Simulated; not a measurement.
**BPN (doublet): one geometry, many settings at distance B1–N2 = 1.858 Å**

Aim: run BPN (doublet) at one geometry under a spread of methods and options, and see what each costs and gives.

Program: an electronic-structure code, Gaussian basis. Level of theory: the settings change from run to run. These are calculated values, not measurements.

24 further runs of the same task are left out: 7 for a known fault of the program, 1 for a mislabelled method, 11 that didn't finish, 5 set aside as unsound or not needed.

### Step 1. The geometry

The geometry derives from a PBE0/def2-TZVP stationary point (not a proven minimum). One bond is set to the value named and the two fragments are kept rigid.

3 atoms, charge 0, spin multiplicity 2.

Atoms are counted from 1 here; the program's logs count them from 0.

Bond lengths: N2–P3 1.543 Å.

### Step 2. CISD/STO-3G

Contents of in.yaml:

```yaml
crystal:
  periodic: [false, false, false]
  atoms:
    - {symbol: B, position_ang: [0.000000, -0.145938, 1.735039]}
    - {symbol: N, position_ang: [0.000000, 0.147620, -0.099624]}
    - {symbol: P, position_ang: [0.000000, -0.001682, -1.635416]}
basis:
  gaussian: {orbitals: STO-3G}
magnetization: {spin_polarized: false, initial_magnetization: 1}
correlation: {active_space: {ras: {orbitals: [6, 1, 5], electrons: 13, max_holes: 2, max_particles: 2}, fixed_orbitals: true}}
accuracy: high
scf: {lower_state_search: off}
```

Command:

```
$ dft run in.yaml --threads 1 --pin off --events-out ev --progress --plain --max-ram 2393MiB
```

Standard output:

```text
Functional definition: HF
  name "HF"
  cite "Fock, Z. Phys. 61, 126 (1930) doi:10.1007/BF01340294"
  parent pbe
  exchange = exact_x
  correlation = 0
these checks for a lower state are left out or cut short: stability, starts, cluster_reference, orbital_swaps, neighbouring_geometries, increment
325 factors; integrals over basis functions are off by at most 8.4e-9 eV
mean field evaluation 1: about -11284.1116 eV, gradient 2.3e1 eV
mean field evaluation 2: about -11284.1679 eV, gradient 2.3e1 eV
mean field evaluation 4: about -11286.2649 eV, gradient 1.8e0 eV
mean field evaluation 8: about -11286.3877 eV, gradient 2.3e-1 eV
mean field evaluation 16: about -11286.3850 eV, gradient 2.3e-8 eV
mean field -11286.38496946 eV, -414.7669974412 hartree, gradient 2.3e-8 eV, S^2 0.750000; 0 other end points of the search recorded, 0 dependent functions left out
reference -11286.38496946 eV, -414.7669974412 hartree; 14, 13 occupied and 5, 6 virtual orbitals, 325 factors
state -11291.20264161 eV, -414.9440436273 hartree
Total energy: -11291.20264161 eV, -414.9440436273 hartree
Checks for a lower state left out: stability, starts, cluster_reference, orbital_swaps, neighbouring_geometries, increment
```

Wall time 0.6 s (1 thread of Arm Neoverse N1, shared host).

From the report: 1,253 determinants.

### Step 3. BCCD/6-31G

Contents of in.yaml:

```yaml
crystal:
  periodic: [false, false, false]
  atoms:
    - {symbol: B, position_ang: [0.000000, -0.145938, 1.735039]}
    - {symbol: N, position_ang: [0.000000, 0.147620, -0.099624]}
    - {symbol: P, position_ang: [0.000000, -0.001682, -1.635416]}
basis:
  gaussian: {orbitals: 6-31G, point_charges: [{charge: 1.00, position_ang: [4.110, 0.045, -0.692]}]}
magnetization: {spin_polarized: false, initial_magnetization: 1}
hamiltonian: {xc: {name: PBE}, pseudopotentials: {relativity: scalar}}
correlation: {method: bccd, electrons: all}
```

Launched as before.

Standard output, shortened:

```text
Functional definition: PBE
  name "PBE"
  cite "Perdew, Burke & Ernzerhof, Phys. Rev. Lett. 77, 3865 (1996) doi:10.1103/PhysRevLett.77.3865"
  parent pbe
[...]
401 factors; integrals over basis functions are off by at most 7.7e-5 eV
[...]
mean field -11461.99518952 eV, -421.2205539956 hartree, gradient 4.3e-6 eV, S^2 0.750000; 4 other end points of the search recorded, 0 dependent functions left out
[...]
unrestricted determinant -11439.34749609 eV, -420.3882666130 hartree, S^2 1.3399
reference -11438.13859798 eV, -420.3438404269 hartree; 14, 13 occupied and 17, 18 virtual orbitals, 401 factors
second order -7.39153579 eV of doubles, -0.64583897 eV of singles
cycle   1  -6.93717517 eV  change     1.1e0 eV  update   1.5e-1
[...]
cycle  21  -7.66913173 eV  change    2.8e-6 eV  update   1.6e-5
Total energy: -11445.80772971 eV, -420.6256758197 hartree
Relativity: scalar
```

It took 6.5 s on 1 thread of Arm Neoverse N1, shared host.

From the report: correlation -7.6691 eV; largest double amplitude 0.10.

### Step 4. NEVPT2(1,2)/STO-3G

Contents of in.yaml:

```yaml
crystal:
  periodic: [false, false, false]
  atoms:
    - {symbol: B, position_ang: [0.000000, -0.145938, 1.735039]}
    - {symbol: N, position_ang: [0.000000, 0.147620, -0.099624]}
    - {symbol: P, position_ang: [0.000000, -0.001682, -1.635416]}
basis:
  gaussian: {orbitals: STO-3G}
magnetization: {spin_polarized: false, initial_magnetization: 1}
hamiltonian: {pseudopotentials: {relativity: none}}
correlation: {method: sc_nevpt2, electrons: outside_noble_gas, active_space: {window: {electrons: 1, orbitals: 2}}}
```

Launched as before.

Standard output, shortened:

```text
Functional definition: HF
  name "HF"
  cite "Fock, Z. Phys. 61, 126 (1930) doi:10.1007/BF01340294"
  parent pbe
[...]
224 factors; integrals over basis functions are off by at most 8.0e-5 eV
[...]
mean field -11286.38485584 eV, -414.7669932656 hartree, gradient 2.8e-6 eV, S^2 0.750000; 15 other end points of the search recorded, 0 dependent functions left out
reference -11286.38485584 eV, -414.7669932656 hartree; 14, 13 occupied and 5, 6 virtual orbitals, 224 factors
state -11286.38485584 eV, -414.7669932656 hartree
state -11286.38485584 eV, -414.7669932656 hartree; corrected -11290.92455036 eV, -414.9338239620 hartree
WARN: 1 active orbitals are nearly empty or full. The corrections depend on them more than the energy does, and are more stable in an active space without them
Total energy: -11290.92455036 eV, -414.9338239620 hartree
```

Run time: 1.7 s. Hardware: 1 thread of Arm Neoverse N1, shared host.

From the report: 1 determinant; active occupations 1.00, 0.00. The report marks this result as in doubt.

### Step 5. MP2 on ROHF/def2-SVP

Contents of in.yaml:

```yaml
crystal:
  periodic: [false, false, false]
  atoms:
    - {symbol: B, position_ang: [0.000000, -0.145938, 1.735039]}
    - {symbol: N, position_ang: [0.000000, 0.147620, -0.099624]}
    - {symbol: P, position_ang: [0.000000, -0.001682, -1.635416]}
basis:
  gaussian: {orbitals: def2-SVP}
magnetization: {spin_polarized: false, initial_magnetization: 1}
hamiltonian: {pseudopotentials: {relativity: none}}
correlation: {method: mp2, electrons: all}
scf: {lower_state_search: off}
output: {forces: true}
```

The command is unchanged.

Standard output, shortened:

```text
Functional definition: HF
  name "HF"
  cite "Fock, Z. Phys. 61, 126 (1930) doi:10.1007/BF01340294"
  parent pbe
[...]
442 factors; integrals over basis functions are off by at most 1.1e-3 eV
[...]
mean field -11415.61045482 eV, -419.5159464359 hartree, gradient 1.2e-6 eV, S^2 0.750000; 1 other end points of the search recorded, 0 dependent functions left out
reference -11415.61045482 eV, -419.5159464359 hartree; 14, 13 occupied and 32, 33 virtual orbitals, 442 factors
second order -9.17819938 eV of doubles, -0.06826154 eV of singles
[...]
Total energy: -11424.85691573 eV, -419.8557476071 hartree
Atom 0 at     0.000000    -0.145938     1.735039 Å, force     0.000000     0.759543    -4.770276 eV/Å
Atom 1 at     0.000000     0.147620    -0.099624 Å, force    -0.000000    -0.698057     5.356901 eV/Å
Atom 2 at     0.000000    -0.001682    -1.635416 Å, force    -0.000000    -0.061486    -0.586624 eV/Å
Dipole moment:     0.000000    -0.052834    -0.213444 e Å
Checks for a lower state left out: starts, cluster_reference, orbital_swaps, neighbouring_geometries, increment
```

Run time: 1.6 s. Hardware: 1 thread of Arm Neoverse N1, shared host.

### Step 6. MP2 on UHF/cc-pVDZ

Contents of in.yaml:

```yaml
crystal:
  periodic: [false, false, false]
  atoms:
    - {symbol: B, position_ang: [0.000000, -0.145938, 1.735039]}
    - {symbol: N, position_ang: [0.000000, 0.147620, -0.099624]}
    - {symbol: P, position_ang: [0.000000, -0.001682, -1.635416]}
basis:
  gaussian: {orbitals: cc-pVDZ}
magnetization: {spin_polarized: true, initial_magnetization: 1}
correlation: {method: mp2, electrons: outside_noble_gas}
```

The command is unchanged.

Standard output, shortened:

```text
Functional definition: HF
  name "HF"
  cite "Fock, Z. Phys. 61, 126 (1930) doi:10.1007/BF01340294"
  parent pbe
[...]
461 factors; integrals over basis functions are off by at most 9.7e-4 eV
[...]
mean field -11420.82419560 eV, -419.7075478754 hartree, gradient 2.0e-7 eV, S^2 1.254755; 19 other end points of the search recorded, 0 dependent functions left out
7 core orbitals not correlated: weight in the atoms' cores, before any rotation towards them, 1.000 or more for the frozen orbitals, at most 0.000 for the correlated occupied ones
reference -11420.82419560 eV, -419.7075478754 hartree; 7, 6 occupied and 32, 33 virtual orbitals, 461 factors
second order -8.13729605 eV of doubles, -0.00000000 eV of singles
Total energy: -11428.96149165 eV, -420.0065879897 hartree
```

Run time: 11 s. Hardware: 1 thread of Arm Neoverse N1, shared host.

From the report: ⟨S²⟩ of the determinant 1.255 (pure doublet: 0.75). The determinant is far from a pure spin state, so its energy mixes those of several spin states (harmless only where they are near-degenerate, as at dissociation).

### Step 7. HF/cc-pVDZ

Edit in.yaml of step 6 so:

```diff
@@ -9,2 +9,4 @@
 magnetization: {spin_polarized: true, initial_magnetization: 1}
-correlation: {method: mp2, electrons: outside_noble_gas}
+hamiltonian: {xc: hf}
+scf: {lower_state_search: light}
+output: {forces: true, orbitals: {seedname: orbitals}}
```

Same command.

Standard output, shortened:

```text
Functional definition: HF
  name "HF"
  cite "Fock, Z. Phys. 61, 126 (1930) doi:10.1007/BF01340294"
  parent pbe
[...]
461 factors; integrals over basis functions are off by at most 9.7e-4 eV
[...]
mean field -11420.82419560 eV, -419.7075478754 hartree, gradient 1.7e-7 eV, S^2 1.254755; 13 other end points of the search recorded, 0 dependent functions left out
[...]
reference -11420.82419560 eV, -419.7075478754 hartree; 14, 13 occupied and 32, 33 virtual orbitals, 461 factors
Total energy: -11420.82419560 eV, -419.7075478754 hartree
Atom 0 at     0.000000    -0.145938     1.735039 Å, force    -0.000000     0.675880    -5.102233 eV/Å
Atom 1 at     0.000000     0.147620    -0.099624 Å, force     0.000000    -0.440879     5.792945 eV/Å
Atom 2 at     0.000000    -0.001682    -1.635416 Å, force    -0.000000    -0.235001    -0.690712 eV/Å
Dipole moment:     0.007123    -0.074747    -0.015509 e Å
```

Wall time 8.5 s (1 thread of Arm Neoverse N1, shared host).

From the report: ⟨S²⟩ of the determinant 1.255 (pure doublet: 0.75). The determinant is far from a pure spin state, so its energy mixes those of several spin states (harmless only where they are near-degenerate, as at dissociation).

### Step 8. BCCD(T) on UHF/cc-pVDZ

Edit in.yaml of step 7 so:

```diff
@@ -9,4 +9,2 @@
 magnetization: {spin_polarized: true, initial_magnetization: 1}
-hamiltonian: {xc: hf}
-scf: {lower_state_search: light}
-output: {forces: true, orbitals: {seedname: orbitals}}
+correlation: {method: bccd_t, electrons: outside_noble_gas}
```

Same command.

Standard output, shortened:

```text
Functional definition: HF
  name "HF"
  cite "Fock, Z. Phys. 61, 126 (1930) doi:10.1007/BF01340294"
  parent pbe
[...]
461 factors; integrals over basis functions are off by at most 9.7e-4 eV
[...]
mean field -11420.82419560 eV, -419.7075478754 hartree, gradient 2.0e-7 eV, S^2 1.254755; 24 other end points of the search recorded, 0 dependent functions left out
determinant -11420.82419560 eV, -419.7075478754 hartree, with singles and doubles -11430.39488543 eV, -420.0592642398 hartree
determinant -11420.78686469 eV, -419.7061759900 hartree, with singles and doubles -11430.36595577 eV, -420.0582010941 hartree
determinant -11420.74182389 eV, -419.7045207713 hartree, with singles and doubles -11430.38903127 eV, -420.0590491032 hartree
determinant -11420.73800822 eV, -419.7043805479 hartree, with singles and doubles -11430.40147013 eV, -420.0595062228 hartree
[...]
determinant -11420.73800822 eV, -419.7043805479 hartree, with singles and doubles -11430.41875617 eV, -420.0601414733 hartree
determinant -11420.69403677 eV, -419.7027646269 hartree, with singles and doubles -11430.40972740 eV, -420.0598096721 hartree
determinant -11419.91320067 eV, -419.6740694294 hartree, with singles and doubles -11430.20163691 eV, -420.0521624876 hartree
[...]
7 core orbitals not correlated: weight in the atoms' cores, before any rotation towards them, 1.000 or more for the frozen orbitals, at most 0.000 for the correlated occupied ones
reference -11420.69403678 eV, -419.7027646271 hartree; 7, 6 occupied and 32, 33 virtual orbitals, 461 factors
second order -8.77928087 eV of doubles, -0.00000000 eV of singles
cycle   1  -9.66696137 eV  change    4.9e-2 eV  update   4.3e-2
[...]
cycle  16  -9.67354095 eV  change   -2.5e-6 eV  update   1.3e-5
perturbative correction -0.61109320 eV, -0.0224572608 hartree
Total energy: -11430.97867093 eV, -420.0807179609 hartree
```

It took 52 s on 1 thread of Arm Neoverse N1, shared host.

From the report: ⟨S²⟩ of the determinant 0.912 (pure doublet: 0.75); correlation -10.2846 eV; largest double amplitude 0.08.

### Step 9. NEVPT4(SD)(1,7)/6-31G

Contents of in.yaml:

```yaml
crystal:
  periodic: [false, false, false]
  atoms:
    - {symbol: B, position_ang: [0.000000, -0.145938, 1.735039]}
    - {symbol: N, position_ang: [0.000000, 0.147620, -0.099624]}
    - {symbol: P, position_ang: [0.000000, -0.001682, -1.635416]}
basis:
  gaussian: {orbitals: 6-31G, point_charges: [{charge: 0.50, position_ang: [4.604, -0.344, -0.212]}]}
magnetization: {spin_polarized: false, initial_magnetization: 1}
correlation: {method: fic_nevpt4_sd, electrons: valence, active_space: {window: {electrons: 1, orbitals: 7}, states: [{multiplicity: 2, weights: [1, 1]}], root: 1}}
```

Same command.

Standard output, shortened:

```text
Functional definition: HF
  name "HF"
  cite "Fock, Z. Phys. 61, 126 (1930) doi:10.1007/BF01340294"
  parent pbe
[...]
675 factors; integrals over basis functions are off by at most 1.1e-7 eV
[...]
mean field -11418.12716347 eV, -419.6084337731 hartree, gradient 5.9e-6 eV, S^2 0.750000; 7 other end points of the search recorded, 0 dependent functions left out
reference -11418.12716347 eV, -419.6084337731 hartree; 14, 13 occupied and 17, 18 virtual orbitals, 675 factors
state -11418.10361514 eV, -419.6075683877 hartree
state -11418.08561428 eV, -419.6069068682 hartree
state -11418.10361514 eV, -419.6075683877 hartree; corrected -11424.41655659 eV, -419.8395647070 hartree
state -11418.08561428 eV, -419.6069068682 hartree; corrected -11424.38581124 eV, -419.8384348361 hartree
WARN: 5 active orbitals are nearly empty or full. The corrections depend on them more than the energy does, and are more stable in an active space without them
Total energy: -11424.38581124 eV, -419.8384348361 hartree
```

It took 3.4 s on 1 thread of Arm Neoverse N1, shared host.

From the report: 7 determinants; active occupations (of the averaged states) 0.50, 0.50, 0.00, 0.00, 0.00, 0.00, 0.00. The report marks this result as in doubt.

### Step 10. BCCD(T)/6-31G

Contents of in.yaml:

```yaml
crystal:
  periodic: [false, false, false]
  atoms:
    - {symbol: B, position_ang: [0.000000, -0.145938, 1.735039]}
    - {symbol: N, position_ang: [0.000000, 0.147620, -0.099624]}
    - {symbol: P, position_ang: [0.000000, -0.001682, -1.635416]}
basis:
  gaussian: {orbitals: 6-31G, fitting: {mean_field: def2-universal-jkfit}}
magnetization: {spin_polarized: false, initial_magnetization: 1}
hamiltonian: {xc: {name: r2SCAN}}
correlation: {method: bccd_t, electrons: outside_noble_gas}
scf: {lower_state_search: full}
output: {forces: true}
```

Launched as before.

Standard output, shortened:

```text
Functional definition: r2SCAN
  name "r2SCAN"
  cite "Furness, Kaplan, Ning, Perdew & Sun, J. Phys. Chem. Lett. 11, 8208 (2020) doi:10.1021/acs.jpclett.0c02405"
  cite "Furness, Kaplan, Ning, Perdew & Sun, J. Phys. Chem. Lett. 11, 9248 (2020) doi:10.1021/acs.jpclett.0c03077"
  parent r2scan
[...]
280 factors; integrals over basis functions are off by at most 3.6e-3 eV
[...]
mean field -11445.85180450 eV, -420.6272955384 hartree, gradient 8.1e-10 eV, S^2 0.750000; 15 other end points of the search recorded, 0 dependent functions left out
[...]
unrestricted determinant -11418.35102716 eV, -419.6166606120 hartree, S^2 1.3085
7 core orbitals not correlated: weight in the atoms' cores, before any rotation towards them, 1.000 or more for the frozen orbitals, at most 0.000 for the correlated occupied ones
reference -11417.34043704 eV, -419.5795221100 hartree; 7, 6 occupied and 17, 18 virtual orbitals, 280 factors
second order -7.12807509 eV of doubles, -0.40194893 eV of singles
cycle   1  -6.54648313 eV  change    9.8e-1 eV  update   1.5e-1
[...]
cycle   9  -7.25197674 eV  change   -1.1e-9 eV  update   1.1e-9
perturbative correction -0.37974427 eV, -0.0139553445 hartree
[...]
Total energy: -11424.97215805 eV, -419.8599826842 hartree
Atom 0 at     0.000000    -0.145938     1.735039 Å, force     0.000000     0.644717    -3.521086 eV/Å
Atom 1 at     0.000000     0.147620    -0.099624 Å, force     0.000000    -0.335890     7.697120 eV/Å
Atom 2 at     0.000000    -0.001682    -1.635416 Å, force     0.000000    -0.308827    -4.176034 eV/Å
Dipole moment:     0.000000    -0.046539    -0.105236 e Å
```

It took 54 s on 1 thread of Arm Neoverse N1, shared host.

From the report: correlation -7.6317 eV; largest double amplitude 0.10.

### Step 11. The runs in one table

 † marks a result that the program doubts.

```csv
level,correlated,functions,energy (eV),time
CISD/STO-3G,outside noble gas,19,-11291.2026,0.6 s
"BCCD/6-31G (beside a point charge, on PBE orbitals, relativity set)",all,31,-11445.8077,6.5 s
"NEVPT2(1,2)/STO-3G †",outside noble gas,19,-11290.9246,1.7 s
MP2 on ROHF/def2-SVP,all,46,-11424.8569,1.6 s
MP2 on UHF/cc-pVDZ,outside noble gas,46,-11428.9615,11 s
HF/cc-pVDZ,,46,-11420.8242,8.5 s
BCCD(T) on UHF/cc-pVDZ,outside noble gas,46,-11430.9787,52 s
"NEVPT4(SD)(1,7)/6-31G (excited root 1 of an average, beside a point charge) †",valence,31,-11424.3858,3.4 s
BCCD(T)/6-31G (on r2SCAN orbitals),outside noble gas,31,-11424.9722,54 s
```

### Step 12. What came out

```
quantity                                     value
    runs                                         9
quickest                        CISD/STO-3G, 0.6 s
 slowest  BCCD(T)/6-31G (on r2SCAN orbitals), 54 s
```

In words: Total energies in different bases, with other cores or another treatment of relativity can't be set against each other. BCCD(T)/6-31G (on r2SCAN orbitals) took 90 times as long as CISD/STO-3G; the jobs differ in more than the method.
